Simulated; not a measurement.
For zinc-blende HgS (metastable phase), PBEsol+SOC (PAW) gives:

| Property | Value |
|---|---|
| equilibrium lattice constant a | 5.853 Å |
| bulk modulus | 62.2 GPa |
| band gap at the measured cell | 0.04 eV |

Q: What does HSE06 (plane waves, PAW) give for the same quantities?

A: 
- lattice constant a: 5.923 Å (goes up by 1.2 %)
- bulk modulus: 59.4 GPa (decreases by 4.5 %)
- band gap at the measured cell: 0.43 eV (increases by 0.39 eV in size, but the band order changes too: PBEsol+SOC's small gap is an inverted one, with the Hg s-like level below the S p-like levels at Γ, while HSE06 without spin–orbit coupling has the normal order)

For comparison: lattice constant a 5.841 Å (measured, 295 K, no zero-point or thermal correction; as tabulated in Cardona et al. (2009), arXiv:0908.2634).

Changes are worked out from the printed values.

Unless a cell is named, each level is at its own relaxed cell (PBEsol+SOC 25.07, HSE06 25.97 Å³/atom).

Levels without +SOC leave out spin–orbit coupling, which shifts energies and cells of such heavy elements.

Levels without +SOC have no spin–orbit coupling; where heavier elements are present it shifts gaps, mostly down, and can invert bands. Density-functional gaps are differences of (generalised) Kohn–Sham levels.

The program's density-functional and Hartree–Fock values are scalar-relativistic unless marked +SOC, with PAW data made under PBE.
